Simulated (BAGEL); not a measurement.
# HF/cc-pVDZ (density fitting with cc-pvqz-jkfit) run of C5H8 (Bicyclo[2.1.0]pentane)

Aim: the vertical ionisation energy of C5H8 (Bicyclo[2.1.0]pentane) at HF/cc-pVDZ (density fitting with cc-pvqz-jkfit), from 2 runs. 

Program for the calculation: BAGEL 1.2.2.

**Measured values to compare with.**

From NIST CCCBDB, for the gas: dipole moment 0.26 D.

The runs below are set against these values where they give the same quantity.

### Step 1. Starting point

The species is C5H8 (13 atoms), meant as a singlet with charge 0. SMILES: `C1CC2CC12`. The coordinates come from a PBE0-D4/def2-TZVP relaxation.

Bond lengths: C1–C2 1.553 Å, C2–C3 1.523 Å, C3–C4 1.492 Å, C1–C5 1.523 Å, C3–C5 1.522 Å, C4–C5 1.492 Å, C1–H6 1.094 Å, C1–H7 1.090 Å, C2–H8 1.090 Å, C2–H9 1.094 Å, C3–H10 1.083 Å, C4–H11 1.084 Å, C4–H12 1.087 Å, C5–H13 1.083 Å. Some angles: C1–C2–C3 89.4°, C2–C1–C5 89.4°, C2–C3–C4 109.9°, C2–C3–C5 90.6°, C4–C3–C5 59.3°, C3–C4–C5 61.3°, C1–C5–C3 90.6°, C1–C5–C4 109.9°, C3–C5–C4 59.3°, C1–C2–H8 111.9°.

### Step 2. A single-point energy at HF/cc-pVDZ (density fitting with cc-pvqz-jkfit)

hf.json

```json
{ "bagel" : [

{
  "title" : "molecule",
  "basis" : "cc-pvdz.json",
  "df_basis" : "cc-pvqz-jkfit",
  "angstrom" : true,
  "geometry" : [
    { "atom" : "C", "xyz" : [      -0.795730,       0.701410,      -0.647570 ] },
    { "atom" : "C", "xyz" : [      -0.913310,      -0.799570,      -0.266570 ] },
    { "atom" : "C", "xyz" : [       0.189090,      -0.607760,       0.765970 ] },
    { "atom" : "C", "xyz" : [       1.419840,      -0.085020,       0.103220 ] },
    { "atom" : "C", "xyz" : [       0.304310,       0.863190,       0.392610 ] },
    { "atom" : "H", "xyz" : [      -0.513080,       0.933420,      -1.678310 ] },
    { "atom" : "H", "xyz" : [      -1.702620,       1.254840,      -0.402210 ] },
    { "atom" : "H", "xyz" : [      -1.881680,      -1.030970,       0.178010 ] },
    { "atom" : "H", "xyz" : [      -0.706150,      -1.531140,      -1.052730 ] },
    { "atom" : "H", "xyz" : [       0.223940,      -1.064500,       1.747000 ] },
    { "atom" : "H", "xyz" : [       2.288750,       0.009560,       0.743960 ] },
    { "atom" : "H", "xyz" : [       1.644610,      -0.363270,      -0.923660 ] },
    { "atom" : "H", "xyz" : [       0.442030,       1.719820,       1.040270 ] }
  ]
},

{ "title" : "hf" },

{ "title" : "print", "file" : "orbitals.molden", "orbitals" : true }

]}
```

The basis set cc-pVDZ is read from a file made from the Basis Set Exchange's data (not shown).

On the command line:

```bash
BAGEL_NUM_THREADS=1 BAGEL hf.json > hf.out
```

What it wrote:

```text
* using 1 threads per process

  ===============================================================
  ===============================================================

  *** Geometry ***

  { "atom" : "C", "xyz" : [     -1.503712,      1.325473,     -1.223730 ] },
  { "atom" : "C", "xyz" : [     -1.725906,     -1.510968,     -0.503744 ] },
  { "atom" : "C", "xyz" : [      0.357328,     -1.148500,      1.447474 ] },
  { "atom" : "C", "xyz" : [      2.683109,     -0.160665,      0.195058 ] },
  { "atom" : "C", "xyz" : [      0.575063,      1.631193,      0.741925 ] },
  { "atom" : "H", "xyz" : [     -0.969581,      1.763908,     -3.171546 ] },
  { "atom" : "H", "xyz" : [     -3.217485,      2.371304,     -0.760067 ] },
  { "atom" : "H", "xyz" : [     -3.555860,     -1.948251,      0.336390 ] },
  { "atom" : "H", "xyz" : [     -1.334430,     -2.893435,     -1.989371 ] },
  { "atom" : "H", "xyz" : [      0.423185,     -2.011613,      3.301352 ] },
  { "atom" : "H", "xyz" : [      4.325111,      0.018066,      1.405881 ] },
  { "atom" : "H", "xyz" : [      3.107862,     -0.686481,     -1.745464 ] },
  { "atom" : "H", "xyz" : [      0.835316,      3.249989,      1.965825 ] },

  Number of auxiliary basis functions:      938

  Since a DF basis is specified, we compute 2- and 3-index integrals:
    o Being stored without compression. Storage requirement is 0.091 GB

  Number of basis functions:      110
  Number of electrons      :       38

    * METHOD: MOLECULE                             1.37

  *** RHF ***

  === Nuclear Repulsion ===
   176.8947492084

      * DIIS with orbital gradients will be used.

  === RHF iteration (cc-pvdz.json) ===
      0       -193.76601617          0.01363410           0.17
      1       -193.90892779          0.00710134           0.17
      2       -193.93820591          0.00168875           0.19
      3       -193.94043176          0.00024619           0.23
      4       -193.94048157          0.00007291           0.24
      5       -193.94048587          0.00001396           0.24
      6       -193.94048614          0.00000453           0.24
      7       -193.94048617          0.00000108           0.25
      8       -193.94048617          0.00000034           0.25
      9       -193.94048617          0.00000012           0.24
     10       -193.94048617          0.00000005           0.24
     11       -193.94048617          0.00000001           0.28
     12       -193.94048617          0.00000000           0.24
    * SCF iteration converged.

    * Permanent dipole moment:
           (    0.043282,    -0.027039,    -0.093160) a.u.

    * METHOD: HF                                   3.39

    * METHOD: PRINT                                0.02

  ===============================================================
```

Run time: 5.4 s. Hardware: 1 thread of Intel Xeon 6975P-C (Granite Rapids), shared host; peak memory 0.26 GiB.

### Step 3. The doublet cation at the same level

input.json

```json
{ "bagel": [

{
  "title": "molecule",
  "basis": "cc-pvdz.json",
  "df_basis": "cc-pvqz-jkfit",
  "angstrom": true,
  "geometry": [
    { "atom": "C", "xyz": [   -0.795730,    0.701410,   -0.647570 ] },
    { "atom": "C", "xyz": [   -0.913310,   -0.799570,   -0.266570 ] },
    { "atom": "C", "xyz": [    0.189090,   -0.607760,    0.765970 ] },
    { "atom": "C", "xyz": [    1.419840,   -0.085020,    0.103220 ] },
    { "atom": "C", "xyz": [    0.304310,    0.863190,    0.392610 ] },
    { "atom": "H", "xyz": [   -0.513080,    0.933420,   -1.678310 ] },
    { "atom": "H", "xyz": [   -1.702620,    1.254840,   -0.402210 ] },
    { "atom": "H", "xyz": [   -1.881680,   -1.030970,    0.178010 ] },
    { "atom": "H", "xyz": [   -0.706150,   -1.531140,   -1.052730 ] },
    { "atom": "H", "xyz": [    0.223940,   -1.064500,    1.747000 ] },
    { "atom": "H", "xyz": [    2.288750,    0.009560,    0.743960 ] },
    { "atom": "H", "xyz": [    1.644610,   -0.363270,   -0.923660 ] },
    { "atom": "H", "xyz": [    0.442030,    1.719820,    1.040270 ] }
  ]
},
{
  "title": "uhf",
  "charge": 1,
  "nopen": 1
},
{
  "title": "print",
  "file": "orbitals.molden",
  "orbitals": true
}

]}
```

The basis set cc-pVDZ is read from a file made from the Basis Set Exchange's data (not shown).

On the command line:

```bash
BAGEL_NUM_THREADS=1 BAGEL input.json > input.out
```

What it wrote:

```text
* using 1 threads per process

  ===============================================================
  ===============================================================

  *** Geometry ***

  { "atom" : "C", "xyz" : [     -1.503712,      1.325473,     -1.223730 ] },
  { "atom" : "C", "xyz" : [     -1.725906,     -1.510968,     -0.503744 ] },
  { "atom" : "C", "xyz" : [      0.357328,     -1.148500,      1.447474 ] },
  { "atom" : "C", "xyz" : [      2.683109,     -0.160665,      0.195058 ] },
  { "atom" : "C", "xyz" : [      0.575063,      1.631193,      0.741925 ] },
  { "atom" : "H", "xyz" : [     -0.969581,      1.763908,     -3.171546 ] },
  { "atom" : "H", "xyz" : [     -3.217485,      2.371304,     -0.760067 ] },
  { "atom" : "H", "xyz" : [     -3.555860,     -1.948251,      0.336390 ] },
  { "atom" : "H", "xyz" : [     -1.334430,     -2.893435,     -1.989371 ] },
  { "atom" : "H", "xyz" : [      0.423185,     -2.011613,      3.301352 ] },
  { "atom" : "H", "xyz" : [      4.325111,      0.018066,      1.405881 ] },
  { "atom" : "H", "xyz" : [      3.107862,     -0.686481,     -1.745464 ] },
  { "atom" : "H", "xyz" : [      0.835316,      3.249989,      1.965825 ] },

  Number of auxiliary basis functions:      938

  Since a DF basis is specified, we compute 2- and 3-index integrals:
    o Being stored without compression. Storage requirement is 0.091 GB

  Number of basis functions:      110
  Number of electrons      :       38

    * METHOD: MOLECULE                             1.28

  *** Open-shell HF ***

  === Nuclear Repulsion ===
   176.8947492084

      * DIIS with orbital gradients will be used.

  === UHF iteration (cc-pvdz.json) ===
      0       -193.48255891          0.02010123           0.51
      1       -193.60869997          0.00730757           0.35
      2       -193.62218253          0.00326598           0.35
      3       -193.62498566          0.00118779           0.33
      4       -193.62621325          0.00046237           0.40
      5       -193.62663142          0.00022965           0.41
      6       -193.62677203          0.00010508           0.45
      7       -193.62680030          0.00005999           0.37
      8       -193.62681330          0.00001759           0.34
      9       -193.62681410          0.00000803           0.35
     10       -193.62681423          0.00000377           0.38
     11       -193.62681425          0.00000133           0.51
     12       -193.62681426          0.00000064           0.55
     13       -193.62681426          0.00000034           0.53
     14       -193.62681426          0.00000016           0.51
     15       -193.62681426          0.00000009           0.51
     16       -193.62681426          0.00000005           0.51
     17       -193.62681426          0.00000002           0.51
     18       -193.62681426          0.00000001           0.50
     19       -193.62681426          0.00000001           0.52
    * SCF iteration converged.

    * S^2 (UHF) is 0.7713

    * Permanent dipole moment:
           (   -0.263022,    -0.070118,    -0.357388) a.u.

    * METHOD: UHF                                  9.41

    * METHOD: PRINT                                0.03

  ===============================================================
```

Wall time 11 s (1 thread of Intel Xeon 6975P-C (Granite Rapids), shared host); peak memory 0.26 GiB.

### Step 4. Summary of results

Level: HF/cc-pVDZ (density fitting with cc-pvqz-jkfit).

```
                                          quantity          value
                        singlet C5H8: total energy  -193.94049 Eh
                       singlet C5H8: dipole moment         0.27 D
                         singlet C5H8: HOMO energy      -10.14 eV
                         singlet C5H8: LUMO energy        5.11 eV
                       singlet C5H8: HOMO–LUMO gap       15.25 eV
                      doublet cation: total energy  -193.62681 Eh
                              doublet cation: ⟨S²⟩          0.771
vertical ionisation energy (to the doublet cation)       8.535 eV
```

In words: Removing an electron at fixed nuclei costs 8.54 eV (824 kJ/mol). The negative HOMO energy of the first species, 10.14 eV, lies 1.60 eV above that difference. At HF/cc-pVDZ: Experiment gives 0.26 D for the dipole moment (NIST CCCBDB), so the computed value is within 0.01 D.
